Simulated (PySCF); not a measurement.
PySCF input (M06-2X/def2-TZVPD):

```python
from pyscf import gto, scf, dft

mol = gto.M(
    atom='''
    K     0.00000000    0.00000000    0.00000000
    ''',
    basis='def2-tzvpd',
    charge=-1,
    spin=0,
    verbose=4,
)

mf = dft.RKS(mol, xc='m062x').density_fit(auxbasis='def2-universal-jkfit')
mf.grids.level = 4
mf.conv_tol = 1e-9
mf.max_cycle = 100
mf.max_memory = 1500
mf.kernel()
if not mf.converged:
    mf = mf.newton()
    mf.kernel(mf.make_rdm1())
mf.analyze()
```

Output:

```
PySCF version 2.14.0

[INPUT] verbose = 4
[INPUT] num. atoms = 1
[INPUT] num. electrons = 20
[INPUT] charge = -1
[INPUT] spin (= nelec alpha-beta = 2S) = 0
[INPUT] symmetry False subgroup None
[INPUT] Mole.unit = angstrom
[INPUT] Symbol           X                Y                Z      unit          X                Y                Z       unit  Magmom
[INPUT]  1 K      0.000000000000   0.000000000000   0.000000000000 AA    0.000000000000   0.000000000000   0.000000000000 Bohr   0.0

nuclear repulsion = 0
number of shells = 14
number of NR pGTOs = 68
number of NR cGTOs = 36
basis = def2-tzvpd
ecp = {}

******** <class 'pyscf.df.df_jk.DFRKS'> ********
method = DFRKS
initial guess = minao
damping factor = 0
level_shift factor = 0
DIIS = <class 'pyscf.scf.diis.CDIIS'>
diis_start_cycle = 1
diis_space = 8
diis_damp = 0
SCF conv_tol = 1e-09
SCF conv_tol_grad = None
SCF max_cycles = 100
direct_scf = False
XC library pyscf.dft.libxc version 7.1.2
    S. Lehtola, C. Steigemann, M. J. T. Oliveira, and M. A. L. Marques,  SoftwareX 7, 1–5 (2018)
XC functionals = m062x
    Y. Zhao and D. G. Truhlar,  Theor. Chem. Acc. 120, 215 (2008)
    Y. Zhao and D. G. Truhlar,  Theor. Chem. Acc. 120, 215 (2008)
radial grids:
    Treutler-Ahlrichs [JCP 102, 346 (1995); DOI:10.1063/1.469408] (M4) radial grids

becke partition: Becke, JCP 88, 2547 (1988); DOI:10.1063/1.454033
pruning grids: <function nwchem_prune>
grids dens level: 4
symmetrized grids: False
atomic radii adjust function: <function treutler_atomic_radii_adjust>
small_rho_cutoff = 0
Set gradient conv threshold to 3.16228e-05
Initial guess from minao.
tot grids = 29424
******** <class 'pyscf.df.df.DF'> ********
auxbasis = def2-universal-jkfit
init E= -599.852985451975
  HOMO = -0.0875697547994689  LUMO = -0.00715200264016317  gap/eV = 2.18828
cycle= 1 E= -599.907459194431  delta_E= -0.0545  |g|= 0.0527  |ddm|= 0.879
  HOMO = 0.0298204174204653  LUMO = 0.106613650120875  gap/eV = 2.08965
cycle= 2 E= -599.916561723181  delta_E= -0.0091  |g|= 0.0266  |ddm|= 1.38
  HOMO = 0.0174460896276445  LUMO = 0.0983846621697343  gap/eV = 2.20245
cycle= 3 E= -599.916815346956  delta_E= -0.000254  |g|= 0.00298  |ddm|= 0.12
  HOMO = 0.0118848096753628  LUMO = 0.0939902492412064  gap/eV = 2.23420
cycle= 4 E= -599.916832102236  delta_E= -1.68e-05  |g|= 0.000378  |ddm|= 0.07
  HOMO = 0.0116513431783614  LUMO = 0.0936099511047418  gap/eV = 2.23021
cycle= 5 E= -599.916832158966  delta_E= -5.67e-08  |g|= 3.77e-05  |ddm|= 0.00225
  HOMO = 0.0116382591908379  LUMO = 0.0936134898998192  gap/eV = 2.23066
cycle= 6 E= -599.916832160696  delta_E= -1.73e-09  |g|= 3.01e-06  |ddm|= 0.000719
  HOMO = 0.0116388681096229  LUMO = 0.0936126176460211  gap/eV = 2.23062
cycle= 7 E= -599.916832160707  delta_E= -1.18e-11  |g|= 1.92e-07  |ddm|= 5.29e-05
  HOMO = 0.0116388681172477  LUMO = 0.0936125117941683  gap/eV = 2.23062
Extra cycle  E= -599.916832160708  delta_E= -6.82e-13  |g|= 6.32e-08  |ddm|= 3.45e-06
converged SCF energy = -599.916832160708
**** SCF Summaries ****
Total Energy =                        -599.916832160708054
Nuclear Repulsion Energy =               0.000000000000000
One-electron Energy =                 -827.061338172923683
Two-electron Energy =                  227.144506012215658
Two-electron Coulomb Energy =          260.658098380705553
DFT Exchange-Correlation Energy =      -33.513592368489896
HOMO-LUMO gap [eV] =                     2.230616461558620
**** MO energy ****
MO #1   energy= -130.921997921653  occ= 2
MO #2   energy= -13.4525238927791  occ= 2
MO #3   energy= -10.7641446332255  occ= 2
MO #4   energy= -10.7641446332255  occ= 2
MO #5   energy= -10.7641446332255  occ= 2
MO #6   energy= -1.34652841192125  occ= 2
MO #7   energy= -0.671838083150575 occ= 2
MO #8   energy= -0.67183808315057  occ= 2
MO #9   energy= -0.67183808315056  occ= 2
MO #10  energy= 0.0116388681172477 occ= 2
MO #11  energy= 0.0936125117941683 occ= 0
MO #12  energy= 0.0936125117941694 occ= 0
MO #13  energy= 0.0936125117941713 occ= 0
MO #14  energy= 0.134068610440189  occ= 0
MO #15  energy= 0.178262013330631  occ= 0
MO #16  energy= 0.178262013330636  occ= 0
MO #17  energy= 0.178262013330643  occ= 0
MO #18  energy= 0.194330443412759  occ= 0
MO #19  energy= 0.194330443412783  occ= 0
MO #20  energy= 0.194330443412783  occ= 0
MO #21  energy= 0.194330443412785  occ= 0
MO #22  energy= 0.194330443412788  occ= 0
MO #23  energy= 0.414484046713654  occ= 0
MO #24  energy= 0.414484046713657  occ= 0
MO #25  energy= 0.414484046713658  occ= 0
MO #26  energy= 0.414484046713662  occ= 0
MO #27  energy= 0.414484046713663  occ= 0
MO #28  energy= 0.827510990834161  occ= 0
MO #29  energy= 0.827510990834166  occ= 0
MO #30  energy= 0.827510990834169  occ= 0
MO #31  energy= 1.11573050591263   occ= 0
MO #32  energy= 1.33400888282209   occ= 0
MO #33  energy= 1.3340088828221    occ= 0
MO #34  energy= 1.3340088828221    occ= 0
MO #35  energy= 1.33400888282211   occ= 0
MO #36  energy= 1.33400888282212   occ= 0
 ** Mulliken pop on meta-lowdin orthogonal AOs  **
 ** Mulliken pop  **
pop of  0 K 1s            2.00000
pop of  0 K 2s            1.99994
pop of  0 K 3s            1.99986
pop of  0 K 4s            1.93649
pop of  0 K 5s            0.03205
pop of  0 K 6s            0.03166
pop of  0 K 2px           2.00000
pop of  0 K 2py           2.00000
pop of  0 K 2pz           2.00000
pop of  0 K 3px           1.99984
pop of  0 K 3py           1.99984
pop of  0 K 3pz           1.99984
pop of  0 K 4px           0.00008
pop of  0 K 4py           0.00008
pop of  0 K 4pz           0.00008
pop of  0 K 5px           0.00003
pop of  0 K 5py           0.00003
pop of  0 K 5pz           0.00003
pop of  0 K 6px           0.00006
pop of  0 K 6py           0.00006
pop of  0 K 6pz           0.00006
pop of  0 K 3dxy          0.00000
pop of  0 K 3dyz          0.00000
pop of  0 K 3dz^2         0.00000
pop of  0 K 3dxz          0.00000
pop of  0 K 3dx2-y2       0.00000
pop of  0 K 4dxy          0.00000
pop of  0 K 4dyz          0.00000
pop of  0 K 4dz^2         0.00000
pop of  0 K 4dxz          0.00000
pop of  0 K 4dx2-y2       0.00000
pop of  0 K 5dxy          0.00000
pop of  0 K 5dyz          0.00000
pop of  0 K 5dz^2         0.00000
pop of  0 K 5dxz          0.00000
pop of  0 K 5dx2-y2       0.00000
 ** Mulliken atomic charges  **
charge of    0K =     -1.00000

WARN: System has nonzero charge -1; the dipole moment is origin-dependent.
Location of origin: [0. 0. 0.]

Dipole moment(X, Y, Z, Debye):  0.00000,  0.00000, -0.00000
```
